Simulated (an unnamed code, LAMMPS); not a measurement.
## Ladder of methods for the longitudinal phonon frequency at L of fcc Au

Reference value: 157 cm⁻¹ (measured, 298 K, not corrected to a static lattice; as tabulated in Greeff and Graf (2004), arXiv:cond-mat/0311614).

Put these levels in order of the longitudinal phonon frequency at L that they give for fcc Au, smallest first: Lennard-Jones jacobson2022 (LAMMPS), PBEsol (unnamed code), r²SCAN (unnamed code).

r²SCAN (142 cm⁻¹), PBEsol (153 cm⁻¹), Lennard-Jones jacobson2022 (264 cm⁻¹)

Unless a cell is named, each level is at its own relaxed cell (Lennard-Jones jacobson2022 16.84, PBEsol 17.02, r²SCAN 17.55 Å³/atom).

Differences against the reference: Lennard-Jones jacobson2022 +68 %, PBEsol -2.5 %, r²SCAN -9.6 %.

The reference has no zero-point or thermal correction, while the calculations are for a static lattice, so the differences are not the levels' errors alone.  Density-functional levels without +SOC have no spin–orbit coupling. Each level is taken at its own relaxed cell. Cutoffs differ between the levels. The unnamed code's density-functional and Hartree–Fock values are scalar-relativistic unless marked +SOC, with PAW data made under PBE.

Empirical potentials (Lennard-Jones jacobson2022) are fitted to chosen data, which need not cover the solid at hand: agreement can be built in, and what lay outside the fit can be far off.

Differences are worked out from the printed values.
